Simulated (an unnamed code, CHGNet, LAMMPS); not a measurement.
# Lattice constant a of cubic perovskite SrTiO₃ (cubic form, which distorts at low temperature): levels of theory against measurement

Reference value: 3.89 Å (measured, 0 K, cubic phase extrapolated to 0 K; as tabulated in Bilc et al. (2008), arXiv:0805.0753).

```
level (code)                                  value (Å)  difference (%)
--------------------------------------------  ---------  --------------
ionic model catlow1992 (shell model, LAMMPS)      3.979           +2.29
CHGNet-r²SCAN (CHGNet)                            3.913           +0.59
LDA (unnamed code)                                      3.854           -0.93
PBE (unnamed code)                                      3.936           +1.18
PBEsol (unnamed code)                                   3.891           +0.03
rVV10 (unnamed code)                                    3.944           +1.39
r²SCAN-D4 (unnamed code)                                3.899           +0.23
HSE06 (unnamed code)                                    3.895           +0.13
Hartree–Fock (unnamed code)                             3.909           +0.49
```

Leaving aside ionic model catlow1992, which can be fitted to such values or carry a doubt: Nearest, and too close to rank with a margin of 0.33 % (twice that across the reference) picked here for doubts on the reference and the settings, and for zero-point motion: PBEsol (+0.03 %), HSE06 (+0.13 %), r²SCAN-D4 (+0.23 %). Farthest off, and too close to rank by the same margin: rVV10 (+1.39 %), PBE (+1.18 %), LDA (-0.93 %). Within 1 %: CHGNet-r²SCAN, LDA, PBEsol, r²SCAN-D4, HSE06, Hartree–Fock. The lowest first-principles rung that does so: DFT without exact exchange (LDA, PBEsol, r²SCAN-D4).

The reference is extrapolated to 0 K, which takes out thermal expansion but not zero-point motion, while the calculations are for a static lattice, so the differences are not the levels' errors alone. A static lattice is as a rule a little smaller than the measured one.  Ionic model catlow1992, CHGNet-r²SCAN, LDA, PBE, PBEsol, rVV10, r²SCAN-D4, HSE06, Hartree–Fock: the relaxation could not lower the start's symmetry, so the cell can be a saddle point above a distorted one. Cutoffs and k meshes differ between the levels. The unnamed code's density-functional and Hartree–Fock values are scalar-relativistic unless marked +SOC, with PAW data made under PBE.

Empirical potentials (ionic model catlow1992) are fitted to chosen data, which need not cover the solid at hand: agreement can be built in, and what lay outside the fit can be far off. Machine-learned potentials (CHGNet-r²SCAN) are trained on DFT data, which may include these solids.

Differences are worked out from the printed values.

The unnamed code is a first-principles code.
